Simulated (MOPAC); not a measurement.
A run for MOPAC: PM6 on CH, 2S+1 = 2, a spin state set in the input, which need not be the lowest, a point of a bond scan (R = 1.126 Å).

```
PM6 1SCF PRECISE CHARGE=0 UHF MS=0.5 THREADS=1
CH

H      0.00000000 1     0.00000000 1     0.00000000 1
C      0.00000000 1     0.00000000 1     1.12619500 1
```

Program output:

```
*******************************************************************************
 **                                                                           **
 **                              MOPAC v23.2.5                                **
 **                                                                           **
 *******************************************************************************
 ** MOPAC's Digital Object Identifier: https://doi.org/10.5281/zenodo.6511958 **
 **                                                                           **
 ** Please cite the open-source release paper for use of this MOPAC version:  **
 ** J. E. Moussa and J. J. P. Stewart (2026)                                  **
 ** MOPAC: An open-source semiempirical molecular orbital program             **
 ** J. Open Source Softw., 11(119), 8025, https://doi.org/10.21105/joss.08025 **
 *******************************************************************************

                              PM6 CALCULATION RESULTS

 *******************************************************************************
 *  PM6        - The PM6 Hamiltonian to be used
 *  UHF        - UNRESTRICTED HARTREE-FOCK CALCULATION
 *
 *
 *
 *                 CHARGE ON SYSTEM = 0
 *
 *
 *
 *  MS=        - IN MECI, MAGNETIC COMPONENT OF SPIN =  0.5
 *  PRECISE    - TIGHTER CRITERIA TO BE USED
 *  1SCF       - DO 1 SCF AND THEN STOP
 *  THREADS=1  - MULTI-THREADING NOT USED
 *  T=         - A TIME OF 172800.0 SECONDS REQUESTED
 *  DUMP=N     - RESTART FILE WRITTEN EVERY 7200.0 SECONDS REQUESTED
 *******************************************************************************
PM6 1SCF PRECISE CHARGE=0 UHF MS=0.5 THREADS=1
 CH

   ATOM   CHEMICAL          X               Y               Z
  NUMBER   SYMBOL      (ANGSTROMS)     (ANGSTROMS)     (ANGSTROMS)

     1       H          0.00000000  *   0.00000000  *   0.00000000  *
     2       C          0.00000000  *   0.00000000  *   1.12619500  *



          CARTESIAN COORDINATES

    NO.       ATOM           X           Y           Z

     1         H          0.0000      0.0000      0.0000
     2         C          0.0000      0.0000      1.1262

 General Reference for PM6:
 "Optimization of Parameters for Semiempirical Methods V: Modification of NDDO Approximations
 and Application to 70 Elements", J. J. P. Stewart, J. Mol. Mod., 13, 1173-1213 (2007)
 URL: https://link.springer.com/article/10.1007/s00894-007-0233-4

           Empirical Formula: C H  =     2 atoms



      MOLECULAR POINT GROUP   :   C*v


          UHF CALCULATION, NO. OF ALPHA ELECTRONS =    3
                           NO. OF BETA  ELECTRONS =    2

 -------------------------------------------------------------------------------
 PM6 1SCF PRECISE CHARGE=0 UHF MS=0.5 THREADS=1
 CH



     1SCF WAS SPECIFIED, SO BFGS WAS NOT USED
     SCF FIELD WAS ACHIEVED


                              PM6 CALCULATION
                                                       MOPAC v23.2.5 Linux




          FINAL HEAT OF FORMATION =        141.98224 KCAL/MOL =     594.05368 KJ/MOL


          COSMO AREA              =         51.47 SQUARE ANGSTROMS
          COSMO VOLUME            =         34.63 CUBIC ANGSTROMS

          IONIZATION POTENTIAL    =          8.865595 EV
          ALPHA SOMO LUMO (EV)    =         -8.866 -0.025
          BETA  SOMO LUMO (EV)    =        -10.353  0.649
          NO. OF ALPHA ELECTRONS  =          3
          NO. OF BETA  ELECTRONS  =          2
          MOLECULAR WEIGHT        =         13.0189         POINT GROUP:  C*v

          MOLECULAR DIMENSIONS (Angstroms)

            Atom       Atom       Distance
            C     2    H     1     1.12620
            C     2    H     1     0.00000
            H     1    C     2     0.00000


          SCF CALCULATIONS        =          1





   ATOM   CHEMICAL          X               Y               Z
  NUMBER   SYMBOL      (ANGSTROMS)     (ANGSTROMS)     (ANGSTROMS)

     1       H          0.00000000  *   0.00000000  *   0.00000000  *
     2       C          0.00000000  *   0.00000000  *   1.12619500  *

                             CARTESIAN COORDINATES

   1    H        0.000000000     0.000000000     0.000000000
   2    C        0.000000000     0.000000000     1.126195000


           Empirical Formula: C H  =     2 atoms



      MOLECULAR POINT GROUP   :   C*v


          ALPHA EIGENVALUES
 -19.49832 -10.86268  -8.86560  -0.02544   5.75336


           BETA EIGENVALUES
 -19.04264 -10.35348   0.64936   1.94148   6.02088


              NET ATOMIC CHARGES AND DIPOLE CONTRIBUTIONS

  ATOM NO.   TYPE          CHARGE      No. of ELECS.   s-Pop       p-Pop
    1          H          -0.041487        1.0415     1.04149
    2          C           0.041487        3.9585     1.79994     2.15857
 DIPOLE           X         Y         Z       TOTAL
 POINT-CHG.     0.000     0.000     0.224     0.224
 HYBRID         0.000     0.000    -1.571     1.571
 SUM            0.000     0.000    -1.347     1.347


          ATOMIC ORBITAL ELECTRON POPULATIONS

     Atom    s        px        py        pz
    1  H   1.04149
    2  C   1.79994   1.00000   0.00000   1.15857


                    (SZ)    =    0.500000
                    (S**2)  =    0.752200


          ATOMIC ORBITAL SPIN POPULATIONS

    Atom   Total    s     px     py     pz
         Atomic
    1  H -0.0445 -0.044
    2  C  1.0445  0.000  1.000  0.000  0.044

 **********************
 *                    *
 * JOB ENDED NORMALLY *
 *                    *
 **********************




 == MOPAC DONE ==
```

The run finished.

Cost: about 0.03 core-seconds (a rough figure).
